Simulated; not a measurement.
In the unnamed program at the r²SCAN+D4 level (PAW), Y in the hcp (Mg type) structure (P6_3/mmc) relaxes to a = 3.676 Å, c = 5.676 Å. Y has 12 nearest neighbours from 3.54 Å (anticuboctahedral).

Electronic character: metallic (no gap).

Measured, for comparison: V (Å³/atom) 32.95 [static lattice; 0 K; as given in K. Lejaeghere, V. Van Speybroeck, G. Van Oost et al., Critical reviews in solid state and materials sciences (2013), arXiv:1204.2733] against 33.22. The calculation is for a static lattice.

The r²SCAN+D4 relaxation kept the symmetry of its start. No spin polarisation was allowed. The pairwise dispersion correction was not fitted to metals. Axis ratios of metals converge slowly with the k-mesh, so a and c are less sure than the volume. Spin–orbit coupling is left out wherever it is not named.

Potentials: the earlier of the program's two PAW sets. The files were generated under PBE; for other functionals the program regenerates the frozen cores, and for LDA and PBEsol the local potential too.
